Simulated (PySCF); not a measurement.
# Nitrosyl chloride (NClO): electronic excitations

Wanted: the electronic excitations of Nitrosyl chloride (NClO) (`O=NCl`), by calculation.

The runs use PySCF 2.14.0, with density-fitted response routines of our own; the level of theory stands in each step. All values are computed, except where a source is named. Atoms are numbered from 0 throughout.

**Experimental background.**

NIST CCCBDB Release 22 (SRD 101), experimental dipoles reports, for the gas: dipole moment 1.866 D.

The runs below are set against these values where they give the same quantity.

## (1) The starting structure

3 atoms, charge 0, multiplicity 1; geometry from: GFN2-xTB.

Bonds of the start (Å): O0–N1 1.16, N1–Cl2 1.79.

## (2) Excited states and response: wB97X-D/def2-SVPD

Job settings and geometry (Å):

```
{"job": {"kind": "uv", "xc": "wB97X-D", "basis": "def2-SVPD", "nstates": 8, "ntriplets": 3}, "charge": 0, "multiplicity": 1}
O     -1.123100    -0.299655    -0.002362
N     -0.263687     0.484191    -0.012094
Cl     1.398268    -0.187074     0.001902
```

With the program's defaults for keys left out, this is: TDDFT wB97X-D/def2-SVPD, vertical, gas phase, core orbitals frozen in the response.

Command:

```
> OMP_NUM_THREADS=1 python probes_run.py task.json out
```

The driver reads the jobs from task.json and runs them one after another.

Standard output:

```text
coarse grid: 3776 points
cycle   1  E = -589.5877136162  dE =  4.069e-01  |g| = 7.954e-01  |ddm| = 2.070e+00
cycle   2  E = -589.4066425099  dE =  1.811e-01  |g| = 1.330e+00  |ddm| = 1.392e+00
cycle   3  E = -589.7257996653  dE = -3.192e-01  |g| = 1.163e-01  |ddm| = 8.204e-01
cycle   4  E = -589.7278817294  dE = -2.082e-03  |g| = 7.215e-02  |ddm| = 1.576e-01
cycle   5  E = -589.7290259504  dE = -1.144e-03  |g| = 1.009e-02  |ddm| = 7.057e-02
cycle   6  E = -589.7290706521  dE = -4.470e-05  |g| = 2.721e-03  |ddm| = 1.681e-02
cycle   7  E = -589.7290795532  dE = -8.901e-06  |g| = 1.018e-03  |ddm| = 9.569e-03
final grid: 33952 points
cycle   8  E = -589.7994807534  dE = -2.115e-05  |g| = 5.434e-03  |ddm| = 2.977e-02
cycle   9  E = -589.7994772315  dE =  3.522e-06  |g| = 6.692e-03  |ddm| = 1.326e-02
cycle  10  E = -589.7994884244  dE = -1.119e-05  |g| = 8.294e-04  |ddm| = 6.846e-03
cycle  11  E = -589.7994885454  dE = -1.210e-07  |g| = 4.274e-04  |ddm| = 8.181e-04
cycle  12  E = -589.7994886017  dE = -5.636e-08  |g| = 1.380e-04  |ddm| = 5.267e-04
cycle  13  E = -589.7994886128  dE = -1.107e-08  |g| = 3.637e-05  |ddm| = 2.753e-04
cycle  14  E = -589.7994886153  dE = -2.516e-09  |g| = 5.365e-06  |ddm| = 2.089e-04
cycle  15  E = -589.7994886154  dE = -5.275e-11  |g| = 1.472e-06  |ddm| = 2.744e-05
converged SCF energy = -589.7994886154

Static polarisability (au): isotropic 30.358, principal 21.073 23.628 46.373

Singlet excitations
state   eV       nm        f      main configurations
  1   2.6313    471.2   0.00022   H->L 0.98
  2   4.4445    279.0   0.00001   H-1->L 0.97
  3   4.9080    252.6   0.00044   H-2->L 0.72, H->L+1 0.27
  4   6.2217    199.3   0.02737   H-1->L+1 0.80, H->L+1 0.16
  5   6.5012    190.7   0.00076   H-2->L+1 0.99
  6   7.1788    172.7   0.38493   H->L+1 0.50, H-2->L 0.21, H-1->L+1 0.18
  7   8.6583    143.2   0.00052   H-3->L 0.94
  8   9.1034    136.2   0.08100   H->L+2 0.95

Triplet excitations (Tamm-Dancoff, eV): 1.7416 4.1129 4.2404
```

Run time: 2.3 s. Hardware: 1 thread, shared host.

The orbitals next to the gap, with their largest atomic shares:

| orbital | eV | atoms |
| --- | --- | --- |
| HOMO−3 | -16.97 | O0 47 %, N1 46 %, Cl2 7 % |
| HOMO−2 | -11.84 | Cl2 82 %, O0 9 %, N1 9 % |
| HOMO−1 | -11.60 | Cl2 86 %, O0 9 %, N1 5 % |
| HOMO | -10.51 | Cl2 35 %, O0 33 %, N1 32 % |
| LUMO | -1.77 | N1 50 %, O0 39 %, Cl2 11 % |
| LUMO+1 | 0.32 | Cl2 50 %, N1 37 %, O0 13 % |
| LUMO+2 | 3.13 | Cl2 68 %, O0 23 %, N1 9 % |

With each of the 8 states as a Gaussian band of 0.4 eV half-width at 1/e, the curve within the window shown has maxima at 173 nm (ε 16,000), 136 nm (ε 3,300) L/(mol cm). Beyond the last state computed it falls off for lack of states. The curve at chosen wavelengths:

| nm | ε (L/mol/cm) |
| --- | --- |
| 132 | 1869 |
| 151 | 49 |
| 170 | 14228 |
| 189 | 2042 |
| 208 | 741 |
| 228 | 28 |
| 247 | 17 |
| 266 | 13 |
| 285 | 3 |
| 304 | 0 |
| 323 | 0 |
| 342 | 0 |
| 361 | 0 |
| 381 | 1 |
| 400 | 2 |
| 419 | 5 |
| 438 | 7 |
| 457 | 9 |
| 476 | 9 |
| 495 | 8 |
| 514 | 7 |
| 534 | 5 |
| 553 | 3 |
| 572 | 2 |
| 591 | 2 |
| 610 | 1 |

Ground-state properties from the same run:

```
           property  computed  measured
  dipole moment (D)      0.45      1.87
polarisability (Å³)      4.50         –
 HOMO–LUMO gap (eV)      8.74         –
      −ε(HOMO) (eV)     10.51         –
```

Measured: gas; NIST CCCBDB Release 22 (SRD 101), experimental dipoles.

## (3) Results

```
                                quantity                        value
      lowest singlet (wB97X-D/def2-SVPD)  2.63 eV (471 nm), f = 0.000
brightest single state of those computed  state 6, 7.18 eV, f = 0.385
                          lowest triplet                      1.74 eV
```

**Reading.** The first singlet state (HOMO→LUMO 0.98) lies at 2.63 eV and is dark; of the 8 states computed, the strongest absorption comes from state 6 at 7.18 eV. The lowest triplet lies 0.89 eV below the lowest singlet (triplets in Tamm-Dancoff, singlets in full TDDFT). The dipole moment, 0.45 D, compares with 1.87 D measured.
